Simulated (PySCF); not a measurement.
# CH4: core binding energies at several levels of theory, part 2 of 2

PySCF 2.14.0. Atoms count from 0. Earlier steps stand in the parts before.

## Step 9: Core holes by ΔSCF: HF, X2C

The job: settings as JSON, then the geometry in Å.

```
{"job": {"kind": "xps", "xc": "HF"}, "charge": 0, "multiplicity": 1}
C     -0.003405    -0.006847    -0.010252
H      0.915744    -0.607265    -0.026679
H      0.181294     0.957696    -0.501561
H     -0.309353     0.164786     1.030231
H     -0.800033    -0.542922    -0.542946
```

Level: delta-SCF UKS HF, pcX-2 on the ionised atom, pcseg-1 elsewhere, spin-free X2C.

The log of the run:

```text
ground state, core basis on atom 0 (C), 65 functions
  cycle   1  E = -40.21361124  |g| = 1.55e-01
  cycle   2  E = -40.22122241  |g| = 3.76e-02
  cycle   3  E = -40.22178624  |g| = 6.05e-03
  cycle   4  E = -40.22179726  |g| = 1.46e-03
  cycle   5  E = -40.22179844  |g| = 1.97e-04
  E(ground) = -40.22179844 Eh
hole in C 1s of atom 0
  cycle   1  E = -29.00552611  |g| = 1.48e+00
  cycle   2  E = -29.37851998  |g| = 6.94e-01
  cycle   3  E = -29.53184854  |g| = 8.70e-02
  cycle   4  E = -29.53492622  |g| = 1.92e-02
  cycle   5  E = -29.53551716  |g| = 1.15e-02
  cycle   6  E = -29.53587316  |g| = 2.11e-03
  cycle   7  E = -29.53588273  |g| = 3.73e-04
  E(ion) = -29.53588273 Eh   <S^2> = 0.7836   hole on atom = 1.000   binding energy = 290.779 eV
```

Wall time 0.33 s (1 thread of Arm Neoverse N1, shared host); peak memory 0.26 GiB.

Binding energies by hole, beside the orbital energy of the ground state; the difference holds orbital relaxation and, for a density functional, its self-interaction error:

| hole | stands for | environment | ΔSCF (eV) | −ε (eV) | ⟨S²⟩ | measured (eV) |
| --- | --- | --- | --- | --- | --- | --- |
| C1s on C0 | C0 | methane carbon | 290.78 | 305.2 | 0.784 | 290.91 |

Measured: gas; Zheng, Zhang, Jin, Southworth, Cheng, Phys. Chem. Chem. Phys. 2022, 24, 13587.

## Step 10: X-ray photoelectron lines: CAM-B3LYP, X2C

The job, as its differences from that of step 9:

```diff
@@ -1,2 +1,2 @@
-{"job": {"kind": "xps", "xc": "HF"}, "charge": 0, "multiplicity": 1}
+{"job": {"kind": "xps", "xc": "CAM-B3LYP"}, "charge": 0, "multiplicity": 1}
 C     -0.003405    -0.006847    -0.010252
```

Level: delta-SCF UKS CAM-B3LYP, pcX-2 on the ionised atom, pcseg-1 elsewhere, spin-free X2C.

The log of the run:

```text
ground state, core basis on atom 0 (C), 65 functions
  cycle   1  E = -40.50223714  |g| = 2.01e-01
  cycle   2  E = -40.50498009  |g| = 1.75e-01
  cycle   3  E = -40.51214211  |g| = 4.42e-03
  cycle   4  E = -40.51214739  |g| = 3.73e-04
  E(ground) = -40.51214850 Eh
hole in C 1s of atom 0
  cycle   1  E = -29.29103170  |g| = 1.50e+00
  cycle   2  E = -29.29148061  |g| = 1.27e+00
  cycle   3  E = -29.81093351  |g| = 1.63e-01
  cycle   4  E = -29.82086931  |g| = 1.08e-02
  cycle   5  E = -29.82095427  |g| = 3.44e-03
  cycle   6  E = -29.82097547  |g| = 1.02e-03
  cycle   7  E = -29.82097735  |g| = 6.48e-05
  E(ion) = -29.82098238 Eh   <S^2> = 0.7599   hole on atom = 1.000   binding energy = 290.921 eV
```

Wall time 1.5 s (1 thread of Arm Neoverse N1, shared host); peak memory 0.26 GiB.

Binding energies by hole, beside the orbital energy of the ground state; the difference holds orbital relaxation and, for a density functional, its self-interaction error:

| hole | stands for | environment | ΔSCF (eV) | −ε (eV) | ⟨S²⟩ | measured (eV) |
| --- | --- | --- | --- | --- | --- | --- |
| C1s on C0 | C0 | methane carbon | 290.92 | 278.5 | 0.760 | 290.91 |

Measured: gas; Zheng, Zhang, Jin, Southworth, Cheng, Phys. Chem. Chem. Phys. 2022, 24, 13587.

## Step 11: Core holes by ΔSCF: SCAN, X2C

The job, as its differences from that of step 10:

```diff
@@ -1,2 +1,2 @@
-{"job": {"kind": "xps", "xc": "CAM-B3LYP"}, "charge": 0, "multiplicity": 1}
+{"job": {"kind": "xps", "basis": "pcX-1"}, "charge": 0, "multiplicity": 1}
 C     -0.003405    -0.006847    -0.010252
```

Level: delta-SCF UKS SCAN, pcX-1 on the ionised atom, pcseg-1 elsewhere, spin-free X2C.

The log of the run:

```text
ground state, core basis on atom 0 (C), 44 functions
  cycle   1  E = -40.46658562  |g| = 3.38e-01
  cycle   2  E = -40.44850277  |g| = 4.30e-01
  cycle   3  E = -40.49626392  |g| = 8.04e-03
  cycle   4  E = -40.49627058  |g| = 5.76e-04
  cycle   5  E = -40.49627093  |g| = 1.41e-04
  E(ground) = -40.49563767 Eh
hole in C 1s of atom 0
  cycle   1  E = -29.27470626  |g| = 1.49e+00
  cycle   2  E = -28.95550236  |g| = 1.54e+00
  cycle   3  E = -29.78521140  |g| = 2.55e-01
  cycle   4  E = -29.80766209  |g| = 1.62e-02
  cycle   5  E = -29.80776770  |g| = 3.28e-03
  cycle   6  E = -29.80778272  |g| = 1.29e-03
  cycle   7  E = -29.80778515  |g| = 1.39e-04
  E(ion) = -29.80648935 Eh   <S^2> = 0.7662   hole on atom = 1.000   binding energy = 290.867 eV
```

Wall time 1.2 s (1 thread of Arm Neoverse N1, shared host); peak memory 0.26 GiB.

Binding energies by hole, beside the orbital energy of the ground state; the difference holds orbital relaxation and, for a density functional, its self-interaction error:

| hole | stands for | environment | ΔSCF (eV) | −ε (eV) | ⟨S²⟩ | measured (eV) |
| --- | --- | --- | --- | --- | --- | --- |
| C1s on C0 | C0 | methane carbon | 290.87 | 273.0 | 0.766 | 290.91 |

Measured: gas; Zheng, Zhang, Jin, Southworth, Cheng, Phys. Chem. Chem. Phys. 2022, 24, 13587.

## Step 12: Core holes by ΔSCF: SCAN, X2C

The job, as its differences from that of step 11:

```diff
@@ -1,2 +1,2 @@
-{"job": {"kind": "xps", "basis": "pcX-1"}, "charge": 0, "multiplicity": 1}
+{"job": {"kind": "xps", "basis": "cc-pCVTZ"}, "charge": 0, "multiplicity": 1}
 C     -0.003405    -0.006847    -0.010252
```

Level: delta-SCF UKS SCAN, cc-pCVTZ on the ionised atom, pcseg-1 elsewhere, spin-free X2C.

The log of the run:

```text
ground state, core basis on atom 0 (C), 63 functions
  cycle   1  E = -40.48222139  |g| = 3.52e-01
  cycle   2  E = -40.46211653  |g| = 4.50e-01
  cycle   3  E = -40.51413976  |g| = 1.05e-02
  cycle   4  E = -40.51415390  |g| = 8.10e-04
  cycle   5  E = -40.51415447  |g| = 1.84e-04
  E(ground) = -40.51352842 Eh
hole in C 1s of atom 0
  cycle   1  E = -29.28923099  |g| = 1.49e+00
  cycle   2  E = -28.96332279  |g| = 1.56e+00
  cycle   3  E = -29.80282061  |g| = 2.49e-01
  cycle   4  E = -29.82426024  |g| = 2.06e-02
  cycle   5  E = -29.82437119  |g| = 3.36e-03
  cycle   6  E = -29.82438713  |g| = 1.29e-03
  cycle   7  E = -29.82439027  |g| = 2.16e-04
  E(ion) = -29.82305272 Eh   <S^2> = 0.7666   hole on atom = 1.000   binding energy = 290.903 eV
```

It took 1.5 s on 1 thread of Arm Neoverse N1, shared host; peak memory 0.26 GiB.

Binding energies by hole, beside the orbital energy of the ground state; the difference holds orbital relaxation and, for a density functional, its self-interaction error:

| hole | stands for | environment | ΔSCF (eV) | −ε (eV) | ⟨S²⟩ | measured (eV) |
| --- | --- | --- | --- | --- | --- | --- |
| C1s on C0 | C0 | methane carbon | 290.90 | 273.1 | 0.767 | 290.91 |

Measured: gas; Zheng, Zhang, Jin, Southworth, Cheng, Phys. Chem. Chem. Phys. 2022, 24, 13587.

## Step 13: Core-electron binding energies: SCAN, X2C

The job, as its differences from that of step 12:

```diff
@@ -1,2 +1,2 @@
-{"job": {"kind": "xps", "basis": "cc-pCVTZ"}, "charge": 0, "multiplicity": 1}
+{"job": {"kind": "xps", "basis": "def2-TZVP"}, "charge": 0, "multiplicity": 1}
 C     -0.003405    -0.006847    -0.010252
```

Level: delta-SCF UKS SCAN, def2-TZVP on the ionised atom, pcseg-1 elsewhere, spin-free X2C.

The log of the run:

```text
ground state, core basis on atom 0 (C), 51 functions
  cycle   1  E = -40.48104633  |g| = 3.50e-01
  cycle   2  E = -40.46038565  |g| = 4.50e-01
  cycle   3  E = -40.51327400  |g| = 8.52e-03
  cycle   4  E = -40.51328674  |g| = 1.03e-03
  cycle   5  E = -40.51328644  |g| = 1.75e-04
  E(ground) = -40.51303107 Eh
hole in C 1s of atom 0
  cycle   1  E = -29.28942456  |g| = 1.45e+00
  cycle   2  E = -29.00976236  |g| = 1.39e+00
  cycle   3  E = -29.77725122  |g| = 2.85e-01
  cycle   4  E = -29.80989335  |g| = 1.23e-02
  cycle   5  E = -29.80999394  |g| = 3.57e-03
  cycle   6  E = -29.81001120  |g| = 1.18e-03
  cycle   7  E = -29.81001336  |g| = 2.22e-04
  E(ion) = -29.80877908 Eh   <S^2> = 0.7651   hole on atom = 1.000   binding energy = 291.278 eV
```

Run time: 1.3 s. Hardware: 1 thread of Arm Neoverse N1, shared host; peak memory 0.26 GiB.

Binding energies by hole, beside the orbital energy of the ground state; the difference holds orbital relaxation and, for a density functional, its self-interaction error:

| hole | stands for | environment | ΔSCF (eV) | −ε (eV) | ⟨S²⟩ | measured (eV) |
| --- | --- | --- | --- | --- | --- | --- |
| C1s on C0 | C0 | methane carbon | 291.28 | 273.0 | 0.765 | 290.91 |

Measured: gas; Zheng, Zhang, Jin, Southworth, Cheng, Phys. Chem. Chem. Phys. 2022, 24, 13587.

## Step 14: Core-electron binding energies: SCAN, X2C

The job, as its differences from that of step 13:

```diff
@@ -1,2 +1,2 @@
-{"job": {"kind": "xps", "basis": "def2-TZVP"}, "charge": 0, "multiplicity": 1}
+{"job": {"kind": "xps", "basis": "unc-def2-TZVP"}, "charge": 0, "multiplicity": 1}
 C     -0.003405    -0.006847    -0.010252
```

With the program's defaults for keys left out, this is: delta-SCF UKS SCAN, unc-def2-TZVP on the ionised atom, pcseg-1 elsewhere, spin-free X2C.

The log of the run:

```text
ground state, core basis on atom 0 (C), 66 functions
  cycle   1  E = -40.48294475  |g| = 3.58e-01
  cycle   2  E = -40.46191813  |g| = 4.56e-01
  cycle   3  E = -40.51569993  |g| = 1.29e-02
  cycle   4  E = -40.51571878  |g| = 1.22e-03
  cycle   5  E = -40.51571925  |g| = 2.43e-04
  E(ground) = -40.51519156 Eh
hole in C 1s of atom 0
  cycle   1  E = -29.28923406  |g| = 1.49e+00
  cycle   2  E = -28.96162063  |g| = 1.57e+00
  cycle   3  E = -29.80554422  |g| = 2.55e-01
  cycle   4  E = -29.82672483  |g| = 3.10e-02
  cycle   5  E = -29.82684327  |g| = 4.78e-03
  cycle   6  E = -29.82686258  |g| = 1.29e-03
  cycle   7  E = -29.82686560  |g| = 4.64e-04
  E(ion) = -29.82553342 Eh   <S^2> = 0.7664   hole on atom = 1.000   binding energy = 290.880 eV
```

Run time: 1.5 s. Hardware: 1 thread of Arm Neoverse N1, shared host; peak memory 0.26 GiB.

The holes in one table. −ε is the ground-state orbital energy:

| hole | stands for | environment | ΔSCF (eV) | −ε (eV) | ⟨S²⟩ | measured (eV) |
| --- | --- | --- | --- | --- | --- | --- |
| C1s on C0 | C0 | methane carbon | 290.88 | 273.1 | 0.766 | 290.91 |

Measured: gas; Zheng, Zhang, Jin, Southworth, Cheng, Phys. Chem. Chem. Phys. 2022, 24, 13587.

## Step 15: Core holes by ΔSCF: SCAN, non-relativistic

The job, as its differences from that of step 14:

```diff
@@ -1,2 +1,2 @@
-{"job": {"kind": "xps", "basis": "unc-def2-TZVP"}, "charge": 0, "multiplicity": 1}
+{"job": {"kind": "xps", "x2c": false}, "charge": 0, "multiplicity": 1}
 C     -0.003405    -0.006847    -0.010252
```

Level: delta-SCF UKS SCAN, pcX-2 on the ionised atom, pcseg-1 elsewhere, non-relativistic.

The log of the run:

```text
ground state, core basis on atom 0 (C), 65 functions
  cycle   1  E = -40.46783649  |g| = 3.53e-01
  cycle   2  E = -40.44739454  |g| = 4.52e-01
  cycle   3  E = -40.49980300  |g| = 1.14e-02
  cycle   4  E = -40.49981855  |g| = 9.91e-04
  cycle   5  E = -40.49981880  |g| = 2.19e-04
  E(ground) = -40.49913905 Eh
hole in C 1s of atom 0
  cycle   1  E = -29.27820898  |g| = 1.49e+00
  cycle   2  E = -28.94938540  |g| = 1.57e+00
  cycle   3  E = -29.79419911  |g| = 2.48e-01
  cycle   4  E = -29.81517629  |g| = 2.61e-02
  cycle   5  E = -29.81528323  |g| = 3.58e-03
  cycle   6  E = -29.81529848  |g| = 1.24e-03
  cycle   7  E = -29.81530120  |g| = 4.72e-04
  E(ion) = -29.81397044 Eh   <S^2> = 0.7663   hole on atom = 1.000   binding energy = 290.758 eV
```

Wall time 1.5 s (1 thread of Arm Neoverse N1, shared host); peak memory 0.26 GiB.

Binding energies by hole, beside the orbital energy of the ground state; the difference holds orbital relaxation and, for a density functional, its self-interaction error:

| hole | stands for | environment | ΔSCF (eV) | −ε (eV) | ⟨S²⟩ | measured (eV) |
| --- | --- | --- | --- | --- | --- | --- |
| C1s on C0 | C0 | methane carbon | 290.76 | 273.0 | 0.766 | 290.91 |

Measured: gas; Zheng, Zhang, Jin, Southworth, Cheng, Phys. Chem. Chem. Phys. 2022, 24, 13587.

## Step 16: What came out

This closing draws on all 2 parts.

| quantity | value |
| --- | --- |
| point group | Td |
| rotational constants (main isotopes) | 156.00, 155.98, 155.91 GHz |
| C1s binding energies, SCAN/pcX-2 | C0 290.86 eV |
| C1s binding energies, r2SCAN/pcX-2 | C0 290.82 eV |
| C1s binding energies, B3LYP/pcX-2 | C0 291.03 eV |
| C1s binding energies, PBE0/pcX-2 | C0 290.40 eV |
| C1s binding energies, PBE/pcX-2 | C0 290.06 eV |
| C1s binding energies, TPSS/pcX-2 | C0 290.92 eV |
| C1s binding energies, HF/pcX-2 | C0 290.78 eV |
| C1s binding energies, CAM-B3LYP/pcX-2 | C0 290.92 eV |
| C1s binding energies, SCAN/pcX-1 | C0 290.87 eV |
| C1s binding energies, SCAN/cc-pCVTZ | C0 290.90 eV |
| C1s binding energies, SCAN/def2-TZVP | C0 291.28 eV |
| C1s binding energies, SCAN/unc-def2-TZVP | C0 290.88 eV |
| C1s binding energies, SCAN/pcX-2, non-relativistic | C0 290.76 eV |

Single values in the summary come from the first run of each kind that ended normally (SCAN/pcX-2), which need not be the best level. At SCAN/pcX-2 the measured binding energy compared here is missed by -0.05 eV. At r2SCAN/pcX-2 the measured binding energy compared here is missed by -0.09 eV. At B3LYP/pcX-2 the measured binding energy compared here is missed by +0.12 eV. At PBE0/pcX-2 the measured binding energy compared here is missed by -0.51 eV. At TPSS/pcX-2 the measured binding energy compared here is missed by +0.01 eV. At HF/pcX-2 the measured binding energy compared here is missed by -0.13 eV. At SCAN/pcX-1 the measured binding energy compared here is missed by -0.04 eV. At SCAN/cc-pCVTZ the measured binding energy compared here is missed by -0.01 eV.
